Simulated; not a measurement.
# BHO (singlet): correlated methods under varied settings at distance B1–O2 = 2.574 Å

Aim: run BHO (singlet) at one geometry under a spread of methods and options, and see what each costs and gives.

Computed with an electronic-structure code, Gaussian basis. Level: the settings change from run to run.

22 further runs of the same task are left out: 8 for a known fault of the program, 8 that didn't finish, 6 set aside as unsound or not needed.

## 1. What is computed

The geometry derives from a PBE0/def2-TZVP stationary point (not a proven minimum). One bond is set to the value named and the two fragments are kept rigid.

3 atoms, charge 0, spin multiplicity 1.

Atoms are counted from 1 here; the program's logs count them from 0.

Bond lengths: B1–H3 1.173 Å.

## 2. CASCI(6,7)/6-31G

File in.yaml:

```yaml
crystal:
  periodic: [false, false, false]
  atoms:
    - {symbol: B, position_ang: [0.000000, 0.000000, 0.467098]}
    - {symbol: O, position_ang: [0.000000, 0.000000, -2.106902]}
    - {symbol: H, position_ang: [0.000000, 0.000000, 1.639805]}
basis:
  gaussian: {orbitals: 6-31G}
correlation: {active_space: {window: {electrons: 6, orbitals: 7}, fixed_orbitals: true}}
```

Command:

```console
$ dft run in.yaml --threads 1 --pin off --events-out ev --progress --plain --max-ram 2393MiB
```

The program printed:

```text
Functional definition: HF
  name "HF"
  cite "Fock, Z. Phys. 61, 126 (1930) doi:10.1007/BF01340294"
  parent pbe
  exchange = exact_x
  correlation = 0
233 factors; integrals over basis functions are off by at most 2.5e-4 eV
mean field evaluation 1: about -2691.6272 eV, gradient 6.8e1 eV
mean field evaluation 2: about -2691.6265 eV, gradient 6.8e1 eV
mean field evaluation 4: about -2702.4609 eV, gradient 4.6e1 eV
mean field evaluation 8: about -2715.4267 eV, gradient 1.2e0 eV
mean field evaluation 16: about -2713.9154 eV, gradient 2.2e0 eV
mean field evaluation 32: about -2715.4288 eV, gradient 4.7e-2 eV
mean field evaluation 64: about -2702.4597 eV, gradient 4.7e1 eV
mean field -2715.42880902 eV, -99.7901681477 hartree, gradient 4.3e-6 eV, S^2 0.000000; 6 other end points of the search recorded, 0 dependent functions left out
reference -2715.42880902 eV, -99.7901681477 hartree; 7, 7 occupied and 13, 13 virtual orbitals, 233 factors
state -2717.09488620 eV, -99.8513953547 hartree
Total energy: -2717.09488620 eV, -99.8513953547 hartree
```

Wall time 0.3 s (1 thread of Intel Xeon Platinum 8375C at 2.90GHz, shared host).

From the report: 321 determinants; active occupations 1.70, 1.70, 1.58, 0.43, 0.30, 0.30, 0.00.

## 3. NEVPT2(6,5)/6-31G*

Changes to in.yaml since step 2:

```diff
@@ -7,3 +7,4 @@
 basis:
-  gaussian: {orbitals: 6-31G}
-correlation: {active_space: {window: {electrons: 6, orbitals: 7}, fixed_orbitals: true}}
+  gaussian: {orbitals: "6-31G*"}
+correlation: {method: sc_nevpt2, electrons: all, active_space: {window: {electrons: 6, orbitals: 5}, states: [{multiplicity: 1, weights: [1, 0.5, 1]}]}}
+output: {forces: true}
```

Same command.

The program printed, shortened:

```text
Functional definition: HF
  name "HF"
  cite "Fock, Z. Phys. 61, 126 (1930) doi:10.1007/BF01340294"
  parent pbe
[...]
491 factors; integrals over basis functions are off by at most 1.5e-7 eV
[...]
mean field -2715.68375692 eV, -99.7995373104 hartree, gradient 5.5e-6 eV, S^2 0.000000; 6 other end points of the search recorded, 0 dependent functions left out; unrestricted orbitals would lower it
reference -2715.68375692 eV, -99.7995373104 hartree; 7, 7 occupied and 25, 25 virtual orbitals, 491 factors
state -2716.21262918 eV, -99.8189730074 hartree
state -2712.62104786 eV, -99.6869848281 hartree
state -2712.62033572 eV, -99.6869586575 hartree
state -2716.21262918 eV, -99.8189730074 hartree; corrected -2720.87353488 eV, -99.9902581324 hartree
state -2712.62104786 eV, -99.6869848281 hartree; corrected -2717.36664630 eV, -99.8613823544 hartree
state -2712.62033572 eV, -99.6869586575 hartree; corrected -2717.36876475 eV, -99.8614602060 hartree
an earlier search ended where averaged states of different weights were degenerate, so these states were given the mean of their weights and the orbitals were optimised with it; in the result, neighbours among these states lie up to 7.1e-4 eV apart
WARN: 1 active orbitals are nearly empty or full. The corrections depend on them more than the energy does, and are more stable in an active space without them
[...]
Total energy: -2718.77003727 eV, -99.9129560210 hartree
Atom 0 at     0.000000     0.000000     0.467098 Å, force     0.000000     0.000000    -2.802583 eV/Å
Atom 1 at     0.000000     0.000000    -2.106902 Å, force    -0.000000    -0.000000     1.885978 eV/Å
Atom 2 at     0.000000     0.000000     1.639805 Å, force    -0.000000     0.000000     0.916606 eV/Å
Dipole moment:     0.000000     0.000000     0.751318 e Å
```

Wall time 2.3 s (1 thread of Intel Xeon Platinum 8375C at 2.90GHz, shared host).

From the report: 52 determinants; active occupations (of the averaged states) 2.00, 1.98, 1.38, 0.32, 0.32. The report marks this result as in doubt.

## 4. MRCISD+Q(relaxed)(4,4)/def2-SVP

File in.yaml:

```yaml
crystal:
  periodic: [false, false, false]
  atoms:
    - {symbol: B, position_ang: [0.000000, 0.000000, 0.467098]}
    - {symbol: O, position_ang: [0.000000, 0.000000, -2.106902]}
    - {symbol: H, position_ang: [0.000000, 0.000000, 1.639805]}
basis:
  gaussian: {orbitals: def2-SVP, point_charges: [{charge: 1.00, position_ang: [3.620, -0.559, 0.267]}]}
correlation: {method: fic_mrcisd_q_relaxed, electrons: valence, active_space: {window: {electrons: 4, orbitals: 4}}}
```

Same command.

The program printed, shortened:

```text
Functional definition: HF
  name "HF"
  cite "Fock, Z. Phys. 61, 126 (1930) doi:10.1007/BF01340294"
  parent pbe
[...]
325 factors; integrals over basis functions are off by at most 1.0e-3 eV
[...]
mean field -2713.31072319 eV, -99.7123299292 hartree, gradient 3.2e-6 eV, S^2 0.000000; 9 other end points of the search recorded, 0 dependent functions left out; unrestricted orbitals would lower it
reference -2713.31072319 eV, -99.7123299292 hartree; 7, 7 occupied and 26, 26 virtual orbitals, 325 factors
state -2714.31798546 eV, -99.7493461347 hartree
contracted CI cycle   1: correlation 0.00000000 eV, 0.0000000000 hartree, residual 2.21e1 eV
contracted CI cycle   2: correlation -4.73324700 eV, -0.1739436190 hartree, residual 4.10e0 eV
contracted CI cycle   3: correlation -4.98547158 eV, -0.1832127012 hartree, residual 2.36e0 eV
contracted CI cycle   4: correlation -5.08629524 eV, -0.1869179026 hartree, residual 1.54e0 eV
[...]
contracted CI cycle  14: correlation -5.34228228 eV, -0.1963252525 hartree, residual 4.61e-3 eV
contracted CI cycle  15: correlation -5.34228273 eV, -0.1963252693 hartree, residual 2.40e-3 eV
contracted CI cycle  16: correlation -5.34228286 eV, -0.1963252741 hartree, residual 1.44e-3 eV
contracted CI cycle  17: correlation -5.34228291 eV, -0.1963252759 hartree, residual 8.26e-4 eV
contracted CI cycle  18: correlation -5.34228293 eV, -0.1963252764 hartree, residual 4.42e-4 eV
state -2714.18530226 eV, -99.7444701172 hartree; corrected -2720.22664011 eV, -99.9664851880 hartree
state -2714.18530226 eV, -99.7444701172 hartree; corrected -2720.22664011 eV, -99.9664851880 hartree
the orbitals are reached from a further start. From the first start the search ends at -2714.31751225 eV, -99.7493287448 hartree
WARN: the results are in doubt because another end's mean lies 0.133 eV lower, and its corrected mean 0.031 eV higher
Total energy: -2720.22664011 eV, -99.9664851880 hartree
In doubt: another end's mean lies 0.133 eV lower, and its corrected mean 0.031 eV higher
```

It took 2.1 s on 1 thread of Intel Xeon Platinum 8375C at 2.90GHz, shared host.

From the report: 36 determinants; active occupations 2.00, 1.88, 0.06, 0.06. Mind the lines of doubt at the end of the log.

## 5. NEVPT4(SD)(2,5)/6-31G

File in.yaml:

```yaml
crystal:
  periodic: [false, false, false]
  atoms:
    - {symbol: B, position_ang: [0.000000, 0.000000, 0.467098]}
    - {symbol: O, position_ang: [0.000000, 0.000000, -2.106902]}
    - {symbol: H, position_ang: [0.000000, 0.000000, 1.639805]}
basis:
  gaussian: {orbitals: 6-31G}
correlation: {method: fic_nevpt4_sd, electrons: outside_noble_gas, active_space: {window: {electrons: 2, orbitals: 5}}}
```

Launched as before.

The program printed:

```text
Functional definition: HF
  name "HF"
  cite "Fock, Z. Phys. 61, 126 (1930) doi:10.1007/BF01340294"
  parent pbe
  exchange = exact_x
  correlation = 0
233 factors; integrals over basis functions are off by at most 2.5e-4 eV
mean field evaluation 1: about -2691.6272 eV, gradient 6.8e1 eV
mean field evaluation 2: about -2691.6265 eV, gradient 6.8e1 eV
mean field evaluation 4: about -2702.4609 eV, gradient 4.6e1 eV
mean field evaluation 8: about -2715.4267 eV, gradient 1.2e0 eV
mean field evaluation 16: about -2713.9154 eV, gradient 2.2e0 eV
mean field evaluation 32: about -2715.4288 eV, gradient 4.7e-2 eV
mean field evaluation 64: about -2702.4597 eV, gradient 4.7e1 eV
mean field -2715.42880902 eV, -99.7901681477 hartree, gradient 4.3e-6 eV, S^2 0.000000; 6 other end points of the search recorded, 0 dependent functions left out; unrestricted orbitals would lower it
reference -2715.42880902 eV, -99.7901681477 hartree; 7, 7 occupied and 13, 13 virtual orbitals, 233 factors
state -2716.33250218 eV, -99.8233782589 hartree
state -2716.33250218 eV, -99.8233782589 hartree; corrected -2719.47569233 eV, -99.9388883664 hartree
Total energy: -2719.47569233 eV, -99.9388883664 hartree
```

Run time: 1 s. Hardware: 1 thread of Intel Xeon Platinum 8375C at 2.90GHz, shared host.

From the report: 11 determinants; active occupations 1.89, 0.05, 0.05, 0.01, 0.00.

## 6. BCCD(T)/6-31G

Changes to in.yaml since step 5:

```diff
@@ -8,2 +8,5 @@
   gaussian: {orbitals: 6-31G}
-correlation: {method: fic_nevpt4_sd, electrons: outside_noble_gas, active_space: {window: {electrons: 2, orbitals: 5}}}
+magnetization: {spin_polarized: true, initial_magnetization: 0}
+hamiltonian: {xc: {name: PBE0}}
+correlation: {method: bccd_t, electrons: valence}
+output: {forces: true}
```

The command is unchanged.

The program printed, shortened:

```text
Functional definition: PBE0
  name "PBE0"
  cite "Adamo & Barone, J. Chem. Phys. 110, 6158 (1999) doi:10.1063/1.478522"
  cite "Perdew, Burke & Ernzerhof, Phys. Rev. Lett. 77, 3865 (1996) doi:10.1103/PhysRevLett.77.3865"
  parent pbe
[...]
233 factors; integrals over basis functions are off by at most 2.5e-4 eV
[...]
mean field -2726.74984998 eV, -100.2062087294 hartree, gradient 1.4e-6 eV, S^2 1.656819; 15 other end points of the search recorded, 0 dependent functions left out
2 core orbitals not correlated: weight in the atoms' cores, before any rotation towards them, 1.000 or more for the frozen orbitals, at most 0.000 for the correlated occupied ones
reference -2717.23470083 eV, -99.8565334476 hartree; 5, 5 occupied and 13, 13 virtual orbitals, 233 factors
second order -2.67436541 eV of doubles, -0.42766598 eV of singles
cycle   1  -3.16101356 eV  change   -5.8e-2 eV  update   7.5e-2
[...]
cycle  41  -3.42977675 eV  change    6.6e-8 eV  update   1.2e-7
perturbative correction -0.10038313 eV, -0.0036890121 hartree
WARN: the results are in doubt because among natural orbitals full CI differs from the method by -0.087 eV
[...]
Total energy: -2720.76486071 eV, -99.9862644303 hartree
Atom 0 at     0.000000     0.000000     0.467098 Å, force    -0.000000    -0.000000    -2.334166 eV/Å
Atom 1 at     0.000000     0.000000    -2.106902 Å, force    -0.000000    -0.000000     1.600167 eV/Å
Atom 2 at     0.000000     0.000000     1.639805 Å, force    -0.000000     0.000000     0.733999 eV/Å
Dipole moment:    -0.000000     0.000000     0.247893 e Å
In doubt: among natural orbitals full CI differs from the method by -0.087 eV
```

Run time: 4.5 s. Hardware: 1 thread of Intel Xeon Platinum 8375C at 2.90GHz, shared host.

From the report: ⟨S²⟩ of the determinant 1.657 (pure singlet: 0.00); correlation -3.5302 eV; largest double amplitude 0.15. The determinant is far from a pure spin state, so its energy mixes those of several spin states (harmless only where they are near-degenerate, as at dissociation). Mind the lines of doubt at the end of the log.

## 7. BCCD(T)/6-31++G**

Changes to in.yaml since step 6:

```diff
@@ -7,6 +7,6 @@
 basis:
-  gaussian: {orbitals: 6-31G}
+  gaussian: {orbitals: "6-31++G**", point_charges: [{charge: -1.00, position_ang: [4.581, 0.180, -0.600]}]}
 magnetization: {spin_polarized: true, initial_magnetization: 0}
-hamiltonian: {xc: {name: PBE0}}
-correlation: {method: bccd_t, electrons: valence}
+hamiltonian: {xc: {name: r2SCAN}}
+correlation: {method: bccd_t, electrons: all}
 output: {forces: true}
```

The command is unchanged.

The program printed, shortened:

```text
Functional definition: r2SCAN
  name "r2SCAN"
  cite "Furness, Kaplan, Ning, Perdew & Sun, J. Phys. Chem. Lett. 11, 8208 (2020) doi:10.1021/acs.jpclett.0c02405"
  cite "Furness, Kaplan, Ning, Perdew & Sun, J. Phys. Chem. Lett. 11, 9248 (2020) doi:10.1021/acs.jpclett.0c03077"
  parent r2scan
[...]
387 factors; integrals over basis functions are off by at most 1.4e-3 eV
[...]
mean field -2729.17640443 eV, -100.2953829606 hartree, gradient 1.5e-6 eV, S^2 1.524907; 14 other end points of the search recorded, 0 dependent functions left out
reference -2716.91374485 eV, -99.8447385329 hartree; 7, 7 occupied and 37, 37 virtual orbitals, 387 factors
second order -5.55124227 eV of doubles, -0.80674865 eV of singles
cycle   1  -6.13911027 eV  change    2.2e-2 eV  update   1.0e-1
[...]
cycle  32  -6.57060367 eV  change    1.1e-9 eV  update   1.3e-8
perturbative correction -0.15228952 eV, -0.0055965366 hartree
WARN: the results are in doubt because among natural orbitals full CI differs from the method by -0.140 eV
[...]
Total energy: -2723.63663803 eV, -100.0918003005 hartree
Atom 0 at     0.000000     0.000000     0.467098 Å, force     0.127366     0.005004    -2.033352 eV/Å
Atom 1 at     0.000000     0.000000    -2.106902 Å, force    -0.101592    -0.003992     1.682595 eV/Å
Atom 2 at     0.000000     0.000000     1.639805 Å, force     0.017119     0.000673     0.279300 eV/Å
Dipole moment:     0.090898     0.003572     0.340259 e Å
In doubt: among natural orbitals full CI differs from the method by -0.140 eV
```

Wall time 53 s (1 thread of Intel Xeon Platinum 8375C at 2.90GHz, shared host); peak memory 0.29 GiB.

From the report: ⟨S²⟩ of the determinant 1.525 (pure singlet: 0.00); correlation -6.7229 eV; largest double amplitude 0.04. The determinant is far from a pure spin state, so its energy mixes those of several spin states (harmless only where they are near-degenerate, as at dissociation). The program marks this result as in doubt; its last lines say why.

## 8. All runs side by side

Where basis and cores are those of an earlier FCI/6-31G run (-2721.1197 eV), and the state is the same kind, the miss against it is given. † marks a result that the program doubts.

```tsv
level	correlated	functions	energy (eV)	from FCI (meV)	time
CASCI(6,7)/6-31G		20	-2717.0949	4024.8	0.3 s
NEVPT2(6,5)/6-31G* (mean of several states) †	all	32	-2718.7700		2.3 s
MRCISD+Q(relaxed)(4,4)/def2-SVP (beside a point charge) †	valence	33	-2720.2266		2.1 s
NEVPT4(SD)(2,5)/6-31G	outside noble gas	20	-2719.4757	1644.0	1 s
BCCD(T)/6-31G (on PBE0 orbitals) †	valence	20	-2720.7649	354.8	4.5 s
BCCD(T)/6-31++G** (beside a point charge, on r2SCAN orbitals) †	all	44	-2723.6366		53 s
```

## 9. Summary of results

| quantity | value |
| --- | --- |
| runs | 6 |
| quickest | CASCI(6,7)/6-31G, 0.3 s |
| slowest | BCCD(T)/6-31++G** (beside a point charge, on r2SCAN orbitals) †, 53 s |

**Reading.** Total energies in different bases, with other cores or another treatment of relativity can't be set against each other. BCCD(T)/6-31++G** (beside a point charge, on r2SCAN orbitals) † took 177 times as long as CASCI(6,7)/6-31G; the jobs differ in more than the method. Among the correlated runs with a miss given, it spans +355 to +1644 meV. Hartree-Fock, CASSCF and CASCI lack dynamic correlation by design. Cores frozen from Kohn-Sham orbitals shift the total energy.
